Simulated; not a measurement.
# C₃H₆ClFO: inputs that go wrong

Aim: try 3 inputs for C₃H₆ClFO as typed, read how each ends, and find what has to change.

Method: the settings change from run to run; program: unnamed code, Gaussian basis.

## Step 1: The molecule

The structure was relaxed beforehand with PBE0-D4 in a triple-zeta def2 set.

12 atoms, charge 0, spin multiplicity 1.

Atoms are counted from 1 here; the program's logs count them from 0.

Bond lengths: C1–C2 1.500 Å, C1–H7 1.090 Å, C1–H8 1.089 Å, C1–H9 1.092 Å, C2–Cl3 1.818 Å, C2–O4 1.388 Å, C2–H10 1.091 Å, O4–C5 1.378 Å, C5–F6 1.376 Å, C5–H11 1.090 Å, C5–H12 1.094 Å. Angles: C2–C1–H7 110.0°, C2–C1–H8 110.3°, C2–C1–H9 109.0°, H7–C1–H8 109.2°, H7–C1–H9 109.0°, H8–C1–H9 109.3°, C1–C2–Cl3 109.8°, C1–C2–O4 108.7°, C1–C2–H10 112.7°, Cl3–C2–O4 110.6°, Cl3–C2–H10 104.1°, O4–C2–H10 111.0°, C2–O4–C5 115.7°, O4–C5–F6 110.6°, O4–C5–H11 106.8°, O4–C5–H12 111.6°, F6–C5–H11 108.3°, F6–C5–H12 107.4° and more.

## Step 2: Input 1

in.yaml

```yaml
crystal:
  periodic: [false, false, false]
  atoms:
    - {symbol: C, position_ang: [-3.417579, -0.938533, -1.704441]}
    - {symbol: C, position_ang: [-0.776316, -0.881816, 0.271570]}
    - {symbol: Cl, position_ang: [-1.948450, -0.888002, 4.095439]}
    - {symbol: O, position_ang: [0.854997, 1.625311, -0.348110]}
    - {symbol: C, position_ang: [3.609101, 1.749436, 0.912764]}
    - {symbol: F, position_ang: [5.439734, -0.320281, -0.325804]}
    - {symbol: H, position_ang: [-4.731229, 1.041327, -1.374888]}
    - {symbol: H, position_ang: [-4.764524, -2.864533, -1.238573]}
    - {symbol: H, position_ang: [-2.682870, -1.018259, -3.990473]}
    - {symbol: H, position_ang: [0.570916, -2.857679, 0.071036]}
    - {symbol: H, position_ang: [4.494277, 3.924617, 0.428330]}
    - {symbol: H, position_ang: [3.521124, 1.307410, 3.277728]}
basis:
  gaussian: {orbitals: def2-mTZVPP}
hamiltonian: {xc: {name: wB97}}
scf: {lower_state_search: light}
output: {forces: true}
```

Launch:

```bash
> dft run in.yaml --threads 4 --pin off --events-out ev --progress --plain --max-ram 10444MiB
```

The log of the run, cut to the lines that bear on the results:

```text
Functional definition: wB97
  name "wB97"
  cite "Chai & Head-Gordon, J. Chem. Phys. 128, 084106 (2008) doi:10.1063/1.2834918"
  cite "Becke, J. Chem. Phys. 107, 8554 (1997) doi:10.1063/1.475007"
[...]
  # The coefficients of nought are those of the uniform gas.
[...]
      + integral(e_c_pw_opposite_spin*poly(b97_u_opposite, 1, cos1, cos2, cos3, cos4))
1465 factors; their error is unknown
487 factors; integrals over basis functions are off by at most 6.6e-5 eV
[...]
mean field -20437.31528385 eV, -751.0574837718 hartree, gradient 1.4e-6 eV, S^2 0.000000; 6 other end points of the search recorded, 0 dependent functions left out
[...]
reference -20437.31526859 eV, -751.0574832107 hartree; 29, 29 occupied and 133, 133 virtual orbitals, 1465 factors
Total energy: -20437.31526859 eV, -751.0574832107 hartree
Atom 0 at    -3.417579    -0.938533    -1.704441 Å, force    -1.882187     0.032370    -1.511189 eV/Å
Atom 1 at    -0.776316    -0.881816     0.271570 Å, force     1.266130    -2.071936     0.094874 eV/Å
Atom 2 at    -1.948450    -0.888002     4.095439 Å, force     0.265196    -0.002254    -0.779355 eV/Å
Atom 3 at     0.854997     1.625311    -0.348110 Å, force     0.420110    -0.491112     0.390853 eV/Å
Atom 4 at     3.609101     1.749436     0.912764 Å, force     0.680072     1.313595     1.324054 eV/Å
Atom 5 at     5.439734    -0.320281    -0.325804 Å, force    -0.731373     0.705003     0.429532 eV/Å
Atom 6 at    -4.731229     1.041327    -1.374888 Å, force     1.539533    -2.176809    -0.274960 eV/Å
Atom 7 at    -4.764524    -2.864533    -1.238573 Å, force     1.568841     2.104968    -0.416043 eV/Å
Atom 8 at    -2.682870    -1.018259    -3.990473 Å, force    -0.699602     0.088952     2.527049 eV/Å
Atom 9 at     0.570916    -2.857679     0.071036 Å, force    -1.618128     2.560786     0.268609 eV/Å
Atom 10 at     4.494277     3.924617     0.428330 Å, force    -0.985860    -2.626308     0.658992 eV/Å
Atom 11 at     3.521124     1.307410     3.277728 Å, force     0.177268     0.562745    -2.712415 eV/Å
Dipole moment:    -2.547942    -0.177724    -1.483373 e Å
```

Wall time 11 s (4 threads of Intel Xeon 6975P-C, shared host).

What is wrong: The run converged, but a converged run isn't a right one. The geometry is stretched to more than twice its size. The shortest distance is 2.40 Å (C1–H8), against 1.09 Å in the relaxed molecule. Its energy is no property of the relaxed molecule. To mend it, use the relaxed coordinates.

## Step 3: Input 2

in.yaml

```yaml
crystal:
  periodic: [false, false, false]
  atoms:
    - {symbol: C, position_ang: [-1.553445, -0.426606, -0.774746]}
    - {symbol: C, position_ang: [-0.352871, -0.400825, 0.123441]}
    - {symbol: Cl, position_ang: [-0.885659, -0.403637, 1.861563]}
    - {symbol: O, position_ang: [0.388635, 0.738778, -0.158232]}
    - {symbol: C, position_ang: [1.640500, 0.795198, 0.414893]}
    - {symbol: F, position_ang: [2.472606, -0.145582, -0.148093]}
    - {symbol: H, position_ang: [-2.150559, 0.473331, -0.624949]}
    - {symbol: H, position_ang: [-2.165693, -1.302061, -0.562988]}
    - {symbol: H, position_ang: [-1.219486, -0.462845, -1.813852]}
    - {symbol: H, position_ang: [0.259507, -1.298945, 0.032289]}
    - {symbol: H, position_ang: [2.042853, 1.783917, 0.194696]}
    - {symbol: H, position_ang: [1.600511, 0.594277, 1.489876]}
basis:
  gaussian: {orbitals: LANL2DZ, nuclear_model: gaussian}
hamiltonian: {xc: {name: BLYP}}
scf: {lower_state_search: light}
output: {forces: true}
```

Launched as before.

The log of the run:

```text
Error: <dir> can't be read: No such file or directory (os error 2)
```

It took 0.05 s on 4 threads of Intel Xeon 6975P-C, shared host.

Diagnosis: Nothing was computed: the input was turned down at the start. Its message: «<dir> can't be read: No such file or directory (os error 2)» No basis of that name is known. Remedy: choose a basis that the program's library holds for every element.

## Step 4: Input 3

in.yaml

```yaml
crystal:
  periodic: [false, false, false]
  atoms:
    - {symbol: C, position_ang: [-1.553445, -0.426606, -0.774746]}
    - {symbol: C, position_ang: [-0.352871, -0.400825, 0.123441]}
    - {symbol: Cl, position_ang: [-0.885659, -0.403637, 1.861563]}
    - {symbol: O, position_ang: [0.388635, 0.738778, -0.158232]}
    - {symbol: C, position_ang: [1.640500, 0.795198, 0.414893]}
    - {symbol: F, position_ang: [2.472606, -0.145582, -0.148093]}
    - {symbol: H, position_ang: [-2.150559, 0.473331, -0.624949]}
    - {symbol: H, position_ang: [-2.165693, -1.302061, -0.562988]}
    - {symbol: H, position_ang: [-1.219486, -0.462845, -1.813852]}
    - {symbol: H, position_ang: [0.259507, -1.298945, 0.032289]}
    - {symbol: H, position_ang: [2.042853, 1.783917, 0.194696]}
    - {symbol: H, position_ang: [1.600511, 0.594277, 1.489876]}
basis:
  gaussian: {orbitals: def2-TZVPP}
total_charge: 1
magnetization: {spin_polarized: true, initial_magnetization: 1}
hamiltonian: {xc: {name: HF}}
correlation: {method: mp2, frozen_orbitals: {C: 0}}
accuracy: high
```

The command is unchanged.

The log of the run:

```text
Functional definition: HF
  name "HF"
  cite "Fock, Z. Phys. 61, 126 (1930) doi:10.1007/BF01340294"
  parent pbe
  exchange = exact_x
  correlation = 0
Error: "frozen_orbitals" has no count for Cl
```

Run time: 0.05 s. Hardware: 4 threads of Intel Xeon 6975P-C, shared host.

Diagnosis: Refused before any calculation. Frozen orbitals are typed for one element alone, and the program wants a count for each. It also asks for charge 1 and multiplicity 2, another species or state than the molecule above. Cure: leave frozen_orbitals out, or give every element a count that its core really has, and set charge and spin to those of the species named.

## Step 5: Summary

```
input             level      ended                                                                                    cause    time
    1  wB97/def2-mTZVPP  converged                                    the geometry is stretched to more than twice its size    11 s
    2      BLYP/LANL2DZ    refused                                                           no basis of that name is known  0.05 s
    3    MP2/def2-TZVPP    refused  frozen orbitals are typed for one element alone, and the program wants a count for each  0.05 s
```

1 converged, 2 refused. A refusal costs next to no computing time. The dangerous case is the input that converges on a wrong geometry, charge, spin, basis or grid: often only a look at the input shows it.
